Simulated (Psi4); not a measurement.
**N2O (SMILES N#[N+][O-]) at HF/cc-pVTZ**

Aim: the energy change on altering one bond length of N2O at HF/cc-pVTZ, from 2 runs. 

The calculation is run with Psi4 1.11.

2 further runs of the same task are left out: 2 set aside as unsound or not needed.

**What was measured.**

From NIST CCCBDB, for the gas: dipole moment 0.17 D.

How close the calculation comes is told below.

## 1. The system as given

N2O: 3 atoms, total charge 0, spin state singlet. As SMILES, `N#[N+][O-]`. Geometry: relaxed at PBE0-D4/def2-TZVP.

Bond lengths: N1–N2 1.118 Å, N2–O3 1.174 Å. Angles: N1–N2–O3 180.0°.

## 2. Energy and gradient at HF/cc-pVTZ

job.py reads:

```python
import psi4

psi4.set_memory('1600 MB')
psi4.set_num_threads(1)
psi4.set_output_file('n2o.out', False)

molecule = psi4.geometry("""
N     -0.511700     1.001300    -0.167900
N     -0.008400     0.016500    -0.002800
O      0.520100    -1.017800     0.170700
units angstrom
symmetry c1
""")

psi4.set_options({
    'puream': True,
    'e_convergence': 1e-09,
    'd_convergence': 1e-08,
    'scf_type': 'pk',
})

E, wfn = psi4.gradient("scf/cc-pVTZ", return_wfn=True)
psi4.oeprop(wfn, "DIPOLE", "QUADRUPOLE", "MULLIKEN_CHARGES")
print('gradient / Eh bohr^-1')
print(E.np.round(6))
print(f'energy = {wfn.energy():.10f} Eh')
```

Command:

```console
$ python job.py
```

n2o.out, cut to the lines that bear on the results:

```text
[...]
  Running in c1 symmetry.
[...]
  Nuclear repulsion =   61.347861729966489
[...]
  Multiplicity = 1
[...]
  Nalpha       = 11
  Nbeta        = 11
[...]
    Number of basis functions: 90
[...]
   @RHF iter   1:  -183.67423735938021   -4.97300e-01   5.12665e-03 ADIIS/DIIS
[...]
   @RHF iter  11:  -183.75194984742529   -1.27045e-11   6.83733e-09 DIIS
[...]
    Orbital Energies [Eh]
    ---------------------
    Doubly Occupied:
       1A    -20.652951     2A    -15.841723     3A    -15.690916
       4A     -1.620760     5A     -1.428824     6A     -0.830961
       7A     -0.767195     8A     -0.767195     9A     -0.695675
      10A     -0.489899    11A     -0.489899
[...]
  @RHF Final Energy:  -183.75194984742529
   => Energetics <=
    Nuclear Repulsion Energy =             61.3478617299664890
    One-Electron Energy =                -371.6476288725619952
    Two-Electron Energy =                 126.5478172951702049
    Total Energy =                       -183.7519498474252941
[...]
  -Total Gradient:
     Atom            X                  Y                   Z
    ------   -----------------  -----------------  -----------------
       1       -0.000006713710    -0.000008232871     0.103920001019
       2        0.000014450632     0.000017720483    -0.085804633258
       3       -0.000007736922    -0.000009487612    -0.018115367760
[...]
 Multipole Moments:
 ------------------------------------------------------------------------------------
     Multipole            Electronic (a.u.)      Nuclear  (a.u.)        Total (a.u.)
 ------------------------------------------------------------------------------------
 L = 1.  Multiply by 2.5417464519 to convert [e a0] to [Debye]
 Dipole X            :          0.0000379           -0.0000005            0.0000375
 Dipole Y            :          0.0000465           -0.0000006            0.0000460
 Dipole Z            :          0.2270316           -0.0089621            0.2180695
 Magnitude           :                                                    0.2180695
 L = 2.  Multiply by 1.3450342976 to convert [e a0^2] to [Debye ang]
 Quadrupole XX       :        -11.3303616            0.0000001          -11.3303614
 Quadrupole XY       :         -0.0000002            0.0000002           -0.0000000
[...]
  Mulliken Charges: (a.u.)
   Center  Symbol    Alpha    Beta     Spin     Total
       1     N     3.57440  3.57440  0.00000 -0.14880
       2     N     3.28260  3.28260  0.00000  0.43480
       3     O     4.14300  4.14300  0.00000 -0.28600
   Total alpha = 11.00000, Total beta = 11.00000, Total charge =  0.00000
```

On the terminal:

```text
gradient / Eh bohr^-1
[[-7.0000e-06 -8.0000e-06  1.0392e-01]
 [ 1.4000e-05  1.8000e-05 -8.5805e-02]
 [-8.0000e-06 -9.0000e-06 -1.8115e-02]]
energy = -183.7519498474 Eh
```

It took 9.3 s on 1 thread of Intel Xeon Platinum 8259CL at 2.50GHz (Skylake/Cascade Lake), shared host; peak memory 0.33 GiB.

## 3. The distorted shape, same level

input.json reads:

```json
{
 "schema_name": "qcschema_input",
 "schema_version": 1,
 "molecule": {
  "schema_name": "qcschema_molecule",
  "schema_version": 2,
  "symbols": ["N", "N", "O"],
  "geometry": [-2.16547307, 4.23770706, -0.71073733, -1.21437391, 2.37670477, -0.39874355, 0.98284656, -1.92336325, 0.32257625],
  "molecular_charge": 0,
  "molecular_multiplicity": 1,
  "fix_symmetry": "c1",
  "fix_com": true,
  "fix_orientation": true
 },
 "driver": "gradient",
 "model": {
  "method": "hf",
  "basis": "cc-pVTZ"
 },
 "keywords": {
  "puream": true,
  "e_convergence": 1e-09,
  "d_convergence": 1e-08,
  "scf_type": "pk",
  "scf_properties": ["MAYER_INDICES", "MULLIKEN_CHARGES", "QUADRUPOLE"]
 }
}
```

Command:

```console
$ psi4 --qcschema input.json -n 1 --memory 1600MB
```

stdout, cut to the lines that bear on the results:

```text
[...]
  Running in c1 symmetry.
[...]
  Nuclear repulsion =   42.663102498588827
[...]
  Multiplicity = 1
[...]
  Nalpha       = 11
  Nbeta        = 11
[...]
    Number of basis functions: 90
[...]
   @RHF iter   1:  -183.42738744284884   -1.47987e+00   5.09372e-03 DIIS/ADIIS
[...]
   @RHF iter  11:  -183.66488208111787   -5.22959e-12   6.31629e-09 DIIS
[...]
  @RHF Final Energy:  -183.66488208111787
   => Energetics <=
    Nuclear Repulsion Energy =             42.6631024985888274
    One-Electron Energy =                -335.4070815950462361
    Two-Electron Energy =                 109.0790970153395421
    Total Energy =                       -183.6648820811178666
[...]
 Multipole Moments:
 ------------------------------------------------------------------------------------
     Multipole            Electronic (a.u.)      Nuclear  (a.u.)        Total (a.u.)
 ------------------------------------------------------------------------------------
 L = 1.  Multiply by 2.5417464519 to convert [e a0] to [Debye]
 Dipole X            :         15.7504828          -15.7961564           -0.0456736
 Dipole Y            :        -30.8245960           30.9139768            0.0893808
 Dipole Z            :          5.1707653           -5.1857562           -0.0149909
 Magnitude           :                                                    0.1014876
 L = 2.  Multiply by 1.3450342976 to convert [e a0^2] to [Debye ang]
 Quadrupole XX       :        -62.6547732           50.8757422          -11.7790310
 Quadrupole XY       :         99.1655878          -99.5629091           -0.3973213
[...]
  Mulliken Charges: (a.u.)
   Center  Symbol    Alpha    Beta     Spin     Total
       1     N     3.49598  3.49598  0.00000  0.00804
       2     N     3.49925  3.49925  0.00000  0.00149
       3     O     4.00477  4.00477  0.00000 -0.00953
   Total alpha = 11.00000, Total beta = 11.00000, Total charge =  0.00000
  Mayer Bond Indices:
[...]
  -Total Gradient:
     Atom            X                  Y                   Z
    ------   -----------------  -----------------  -----------------
       1       -0.073689262818     0.144186372974    -0.024172399920
       2        0.072804251331    -0.142454151947     0.023881715638
       3        0.000885011486    -0.001732221025     0.000290684282
[...]
```

The result, in JSON:

```text
{
 "driver": "gradient",
 "model": {
  "method": "hf",
  "basis": "cc-pVTZ"
 },
 "success": true,
 "return_result": [-0.07368926281800325, 0.14418637297381598, -0.02417239992023512, 0.07280425133149782, -0.14245415194719002, 0.023881715637715184, 0.0008850114860647603, -0.0017322210254266221, 0.00029068428243746267],
 "properties": {
  "calcinfo_nbasis": 90,
  "calcinfo_nmo": 90,
  "calcinfo_nalpha": 11,
  "calcinfo_nbeta": 11,
  "calcinfo_natom": 3,
  "nuclear_repulsion_energy": 42.66310249858883,
  "return_energy": -183.66488208111787,
  "return_gradient": [-0.07368926281800325, 0.14418637297381598, -0.02417239992023512, 0.07280425133149782, -0.14245415194719002, 0.023881715637715184, 0.0008850114860647603, -0.0017322210254266221, 0.00029068428243746267],
  "scf_one_electron_energy": -335.40708159504624,
  "scf_two_electron_energy": 109.07909701533954,
  "scf_dipole_moment": [-0.04567356683750745, 0.08938083651812789, -0.014990879496068032],
  "scf_total_energy": -183.66488208111787,
  "scf_total_gradient": [-0.07368926281800325, 0.14418637297381598, -0.02417239992023512, 0.07280425133149782, -0.14245415194719002, 0.023881715637715184, 0.0008850114860647603, -0.0017322210254266221, 0.00029068428243746267],
  "scf_iterations": 11
 }
}
```

It took 8.7 s on 1 thread of Intel Xeon Platinum 8259CL at 2.50GHz (Skylake/Cascade Lake), shared host; peak memory 0.34 GiB.

## 4. What came out

Level: HF/cc-pVTZ.

```
                                                         quantity          value
                                        first shape: total energy  -183.75195 Eh
                                       first shape: dipole moment         0.55 D
                                         first shape: HOMO energy      -13.33 eV
                                         first shape: LUMO energy        4.40 eV
                                       first shape: HOMO–LUMO gap       17.73 eV
                            first shape: largest force on an atom     5.344 eV/Å
                                    distorted shape: total energy  -183.66488 Eh
                                   distorted shape: dipole moment         0.26 D
                                     distorted shape: HOMO energy      -15.60 eV
                                     distorted shape: LUMO energy        0.24 eV
                                   distorted shape: HOMO–LUMO gap       15.84 eV
                        distorted shape: largest force on an atom     8.419 eV/Å
energy change with the N2–O3 bond stretched from 1.174 to 2.584 Å       2.369 eV
```

With the N2–O3 bond stretched from 1.174 to 2.584 Å the energy rises by 2.37 eV (55 kcal/mol). The first shape isn't relaxed at this level, so the change isn't measured from a minimum. A restricted reference can't describe the breaking bond well at this length. The largest force (first shape) is 5.34 eV/Å: the shape isn't a stationary point for this species at this level. The measured dipole moment is 0.17 D (NIST CCCBDB); the computed value is 0.38 D (226 %) too high.
